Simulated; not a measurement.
### Question
ScCuO2 in space group R-3m (No. 166; Sc on 3b, Cu on 3a, O on 6c) is relaxed with PBE (plane waves, PAW). What lattice parameters of the conventional cell result?

### Answer
a = 3.244 Å, c = 17.145 Å.

### Question
Give the free coordinates with the occupied sites.

### Answer
In one choice of origin and axes:

```csv
atom,site,symmetry,x,y,z
Sc,3b,-3m,0.0000,0.0000,0.5000
Cu,3a,-3m,0.0000,0.0000,0.0000
O,6c,3m,0.0000,0.0000,0.1073
```

### Question
Is it a metal or does it have a gap at this level?

### Answer
A gap of 2.24 eV, direct.

Measured, for comparison: gap (eV) 3.93 [optical gap; temperature not stated; as given in Xiaoming Wang, Weiwei Meng, Yanfa Yan, Journal of Applied Physics (2017), arXiv:1706.03877] against 2.24. The calculation is for a static lattice.

The first step of the workflow began from a Materials Project structure, measured or hypothetical; the Crystallography Open Database files this formula in space group No. 166, but the cells were not matched. Its standing as an ambient phase is unchecked. The PBE relaxation kept the symmetry of its start; its stability against distortions is not shown here. No spin polarisation was allowed. No Hubbard U is applied.

Potentials: the later of the program's two PAW sets.
